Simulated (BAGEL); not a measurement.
# H2S (hydrogen sulfide): a first try and a second

Aim: the energy of H2S (hydrogen sulfide) at CASSCF(8,6)/6-31G* (density fitting with svp-jkfit, spherical functions, 4 states averaged).

Program for the calculation: BAGEL 1.2.2.

3 further runs of the same task are left out: 3 set aside as unsound or not needed.

**What is known from experiment.**

For the gas, Raman spectroscopy puts the symmetric stretch ν₁ at 2602 cm⁻¹ at room temperature, in a natural fluid inclusion that also holds CH₄, CO₂ and N₂ [3]. Infrared absorption of H₂S diluted in SF₆ has its characteristic peak at 2625 cm⁻¹ [2]. The first is assigned to ν₁ but lies roughly 10 cm⁻¹ below the value of the isolated molecule, as expected for a dense gas mixture. The second is a maximum within the rotational structure, not a band origin, and does not separate the symmetric from the antisymmetric stretch.

In ice at 10 K, H₂S formed from SO₂ and H atoms absorbs at 2559 cm⁻¹ [1]. A small band at 1860 cm⁻¹ in the deuterium experiment is assigned to the D–S stretch of solid D₂S [1]. Both belong to molecules with neighbours, which lower the stretching frequency, so the gas values suit a free-molecule calculation better. Harmonic S–H frequencies should be expected roughly 4% above the measured fundamentals.

Photofragment excitation of jet-cooled H₂S in argon gives a single rovibronic line, 0₀₀–1₁₀ (upper–lower), at 71877.7 cm⁻¹, and a feature dominated by 1₁₀–0₀₀ at 71916.5 cm⁻¹ [4]. The rotationless band origin lies between them. These lines test energy differences between specific levels, not a vertical excitation energy.

Sources

[1] "Chemical pathways of SO2 with hydrogen atoms on interstellar ice analogues" (2024, arXiv:2411.09129)
[2] "Electrochemical and Infrared Absorption Spectroscopy Detection of SF6 Decomposition Products" (2017, doi:10.3390/s17112627)
[3] "Phase transitions in natural C-O-H-N-S fluid inclusions - implications for gas mixtures and the behavior of solid H2S at low temperatures" (2021, doi:10.1038/s41467-021-27269-6)
[4] "Rotational and nuclear-spin level dependent photodissociation dynamics of H2S" (2021, doi:10.1038/s41467-021-24782-6)

This is context; the session makes no direct comparison.

### 1 Starting point

H2S has 3 atoms, charge 0, and is taken as a singlet. SMILES: `S`. Geometry: relaxed at PBE0-D4/def2-TZVP.

Bond lengths: S1–H2 1.341 Å, S1–H3 1.341 Å. Angles: H2–S1–H3 92.3°.

### 2 First attempt

Contents of calc.json:

```json
{ "bagel" : [

{
  "title" : "molecule",
  "basis" : "6-31gs.json",
  "df_basis" : "svp-jkfit",
  "geometry" : [
    { "atom" : "S", "xyz" : [     0.93635929,    -0.53025715,     0.46090420 ] },
    { "atom" : "H", "xyz" : [     0.18500419,     1.88537975,     0.30689152 ] },
    { "atom" : "H", "xyz" : [    -1.12136348,    -1.35512260,    -0.76779572 ] }
  ],
  "angstrom" : true
},

{
  "title" : "hf"
},

{
  "title" : "casscf",
  "nstate" : 4,
  "nact" : 6,
  "nclosed" : 5,
  "maxiter" : 84,
  "natocc" : true
},

{
  "title" : "print",
  "file" : "orbitals.molden",
  "orbitals" : true
}

]}
```

The basis set 6-31G* is read from a file made from the Basis Set Exchange's data (not shown).

Run with:

```bash
BAGEL_NUM_THREADS=1 BAGEL calc.json > calc.out
```

What it wrote:

```text
* using 1 threads per process

  ===============================================================
  ===============================================================

  *** Geometry ***

  { "atom" : "S", "xyz" : [      1.769463,     -1.002041,      0.870983 ] },
  { "atom" : "H", "xyz" : [      0.349607,      3.562851,      0.579941 ] },
  { "atom" : "H", "xyz" : [     -2.119070,     -2.560811,     -1.450924 ] },

  Number of auxiliary basis functions:      164

  Since a DF basis is specified, we compute 2- and 3-index integrals:
    o Being stored without compression. Storage requirement is 0.001 GB

  Number of basis functions:       22
  Number of electrons      :       18

    * METHOD: MOLECULE                             0.02

  *** RHF ***

  === Nuclear Repulsion ===
     6.8258989244

      * DIIS with orbital gradients will be used.

[... 6 lines left out ...]
    * SCF iteration converged.
[... 1 line left out ...]
    * Permanent dipole moment:
[... 22 lines left out ...]
    * Second-order optimization converged. *
[... 14 lines left out ...]
     * ci vector, state   0, <S^2> = -0.0000
[... 21 lines left out ...]
     * ci vector, state   1, <S^2> = -0.0000
[... 19 lines left out ...]
     * ci vector, state   2, <S^2> = -0.0000
[... 2 lines left out ...]
       2b2aab     0.2340862077
       2a2bba     0.2340862077
       2a2.2b    -0.2323704232
       2b2.2a    -0.2323704232
       2a2abb    -0.2159111078
       2b2baa    -0.2159111078
       2ab2.2     0.1732017263
       2ba2.2     0.1732017263
       2abab2    -0.1447962968
       2baba2    -0.1447962968
       2ba.22    -0.1302587260
       2ab.22    -0.1302587260
       2bbaa2    -0.1126623708
       2aabb2    -0.1126623708
       2ba22.     0.0705492218
       2ab22.     0.0705492218

     * ci vector, state   3, <S^2> = 0.0000
       222b.a     0.3226897018
       222a.b     0.3226897018
       22a2b.    -0.3215210909
       22b2a.    -0.3215210909
       22ab2.     0.3185811041
       22ba2.     0.3185811041
       22ab.2    -0.3121018976
       22ba.2    -0.3121018976
       22.b2a     0.1546311192
       22.a2b     0.1546311192
       222.ba     0.1536093957
       222.ab     0.1536093957
       22a.b2    -0.1534721302
       22b.a2    -0.1534721302
       22.2ba    -0.1492470610
       22.2ab    -0.1492470610

    * METHOD: CASSCF                               0.21

    * METHOD: PRINT                                0.00

  ===============================================================
```

It took 0.46 s on 1 thread of Arm Neoverse V2, shared host.

### 3 Reading the log

The run finished; that doesn't make the result usable.

The cause is that the coordinates are read in the wrong unit, so the molecule is scaled by the ratio of bohr to ångström. As the program read them, the closest atoms are 2.53 Å apart, against 1.34 Å in the sound input.

### 4 The mended input

Contents of input.json:

```json
{ "bagel": [

{
  "title": "molecule",
  "basis": "6-31gs.json",
  "df_basis": "svp-jkfit",
  "angstrom": false,
  "geometry": [
    { "atom": "S", "xyz": [     0.93635929,    -0.53025715,     0.46090420 ] },
    { "atom": "H", "xyz": [     0.18500419,     1.88537975,     0.30689152 ] },
    { "atom": "H", "xyz": [    -1.12136348,    -1.35512260,    -0.76779572 ] }
  ]
},

{ "title": "hf" },

{ "title": "casscf", "nstate": 4, "nact": 6, "nclosed": 5, "maxiter": 200, "natocc": true },

{ "title": "print", "file": "orbitals.molden", "orbitals": true }

]}
```

The basis set 6-31G* is read from a file made from the Basis Set Exchange's data (not shown).

Run with:

```bash
BAGEL_NUM_THREADS=1 BAGEL input.json > input.out
```

What it wrote:

```text
* using 1 threads per process

  ===============================================================
  ===============================================================

  *** Geometry ***

  { "atom" : "S", "xyz" : [      0.936359,     -0.530257,      0.460904 ] },
  { "atom" : "H", "xyz" : [      0.185004,      1.885380,      0.306892 ] },
  { "atom" : "H", "xyz" : [     -1.121363,     -1.355123,     -0.767796 ] },

  Number of auxiliary basis functions:      164

  Since a DF basis is specified, we compute 2- and 3-index integrals:
    o Being stored without compression. Storage requirement is 0.001 GB

  Number of basis functions:       22
  Number of electrons      :       18

    * METHOD: MOLECULE                             0.02

  *** RHF ***

  === Nuclear Repulsion ===
    12.8990795272

      * DIIS with orbital gradients will be used.

[... 6 lines left out ...]
    * SCF iteration converged.
[... 1 line left out ...]
    * Permanent dipole moment:
[... 22 lines left out ...]
    * Second-order optimization converged. *
[... 12 lines left out ...]
     15  3 *    -398.27913513     1.83e-11      0.00

     * ci vector, state   0, <S^2> = 0.0000
       2222..     0.9839398608
       22.22.    -0.0707055102
       2.222.    -0.0606995336

     * ci vector, state   1, <S^2> = -0.0000
       222ab.     0.6991855372
       222ba.     0.6991855372

     * ci vector, state   2, <S^2> = 0.0000
       222b.a    -0.6907822712
       222a.b    -0.6907822712
       2a2bab    -0.0783981653
       2b2aba    -0.0783981653
       2a2bba    -0.0636985911
       2b2aab    -0.0636985911
       22ab2.    -0.0569626615
       22ba2.    -0.0569626615
       2.2b2a    -0.0508429059
       2.2a2b    -0.0508429059

     * ci vector, state   3, <S^2> = -0.0000
       22a2b.    -0.6591139884
       22b2a.    -0.6591139884
       2b22.a     0.2136978155
       2a22.b     0.2136978155
       22.2ab    -0.0710967831
       22.2ba    -0.0710967831
       2ba2.2    -0.0697557863
       2ab2.2    -0.0697557863
       ab222.     0.0586947586
       ba222.     0.0586947586

    * METHOD: CASSCF                               0.43

    * METHOD: PRINT                                0.00

  ===============================================================
```

It took 0.71 s on 1 thread of Arm Neoverse V2, shared host.

The roots found:

```
excited state  energy (eV)
            1        6.457
            2        8.225
            3       11.084
```

### 5 Outcome

Level: CASSCF(8,6)/6-31G* (density fitting with svp-jkfit, spherical functions, 4 states averaged).

| quantity | value |
| --- | --- |
| energy of the lowest of 4 roots | -398.68647 Eh |
| lowest excitation energy within this active space | 6.46 eV |

What this shows: The first attempt's energy was +5.239 eV off this one. The orbitals are averaged over several states, so each root lies above its own optimum (it can stand above Hartree-Fock), and forces and dipoles share that bias. The basis has no diffuse functions, so Rydberg states are missing or pushed up, and the true lowest state may lie lower.
